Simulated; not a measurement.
Species: BF₃, charge 0, singlet. BF3 (trifluoroborane, SMILES FB(F)F).
B3LYP-D3(BJ)/def2-TZVP minimum from the program:
```
B
F 1 1.3156
F 1 1.3156 2 120.00
F 1 1.3156 2 120.00 3 -180.00
```

Quantity: enthalpy of formation at 298 K (by atomisation, with harmonic B3LYP-D3(BJ) thermal terms and the atoms' measured values of the G2/97 table; no spin-orbit terms), in kcal/mol. Radicals and triplets start from unrestricted determinants; spin-orbit coupling is neglected. CBS(X,Y): correlation extrapolated as X^-3, Hartree-Fock from the larger set (Q,5: extrapolated as (X+1)exp(-9√X)). A bracket is a step between two methods taken in the basis named. Functionals run without relativity, which enters their misses. Double hybrids freeze cores in their MP2 part. '+ core + X2C': CCSD(T) terms for core correlation (cc-pwCVTZ) and scalar relativity (cc-pVTZ-DK). For partners of very few electrons the exact lower level stands in for a higher one.

Measured: -271.4 kcal/mol, -1135.5 kJ/mol (G2/97 table in ASE (Curtiss et al.)); atomic spin-orbit terms, which the calculations lack, would raise the computed values.

Task: How far off this value is PBE/def2-TZVPD, in which direction, and which of these levels come nearer: r2SCAN/def2-TZVPD, B3LYP/def2-TZVPD, PBE0/def2-TZVPD, wB97M-V/def2-TZVPD, B2PLYP/def2-TZVPD, CCSD(T)/CBS(cc-pVQZ,cc-pV5Z) + core + X2C?

Result: PBE gives -281.3 kcal/mol, 9.9 kcal/mol below it. Errors of the others: r2SCAN/def2-TZVPD -1.4; B3LYP/def2-TZVPD 7.0; PBE0/def2-TZVPD 5.0; wB97M-V/def2-TZVPD 1.6; B2PLYP/def2-TZVPD 3.8; CCSD(T)/CBS(cc-pVQZ,cc-pV5Z) + core + X2C 0.1; CCSD(T)/CBS(cc-pVQZ,cc-pV5Z) + [CCSDT(Q) - CCSD(T)]/cc-pVDZ + core + X2C -0.5 kcal/mol. Nearer than PBE: r2SCAN/def2-TZVPD, B3LYP/def2-TZVPD, PBE0/def2-TZVPD, wB97M-V/def2-TZVPD, B2PLYP/def2-TZVPD, CCSD(T)/CBS(cc-pVQZ,cc-pV5Z) + core + X2C, CCSD(T)/CBS(cc-pVQZ,cc-pV5Z) + [CCSDT(Q) - CCSD(T)]/cc-pVDZ + core + X2C.
